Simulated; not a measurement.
According to the unnamed program at the PBE level (PAW), InAs in the zinc blende structure (F-43m) relaxes to a = 6.187 Å. In has 4 nearest neighbours from 2.68 Å (tetrahedral); As has 4 nearest neighbours from 2.68 Å (tetrahedral). Against the elements it lies at -0.24 eV/atom, with no fitted shifts.

Electronic character: no gap, with almost no states at the Fermi level (zero-gap or semimetallic). Gap from PBE with spin–orbit coupling: none (metallic).

An equation-of-state fit gives a bulk modulus of 48.4 GPa.

Measured, for comparison: gap (eV) 0.44 [E0, Γ; static lattice; as given in arXiv:2302.06325] against 0.00 (0.00 with spin–orbit coupling); a (Å) 6.047 [static lattice; 0 K; as given in Daniel Mejia-Rodriguez, S. B. Trickey, Physical review. B. (2018), arXiv:1807.09216] against 6.187; B₀ (GPa) 58.6 [static lattice; 0 K; as given in Daniel Mejia-Rodriguez, S. B. Trickey, Physical review. B. (2018), arXiv:1807.09216] against 48.4. The calculation is for a static lattice.

Symmetry was held in the PBE relaxation. The references are the lowest solids computed at this level, not always the standard phases. Scalar-relativistic: spin–orbit coupling is off unless named, which matters more the heavier the elements.

Potentials: the earlier of the program's two PAW sets.
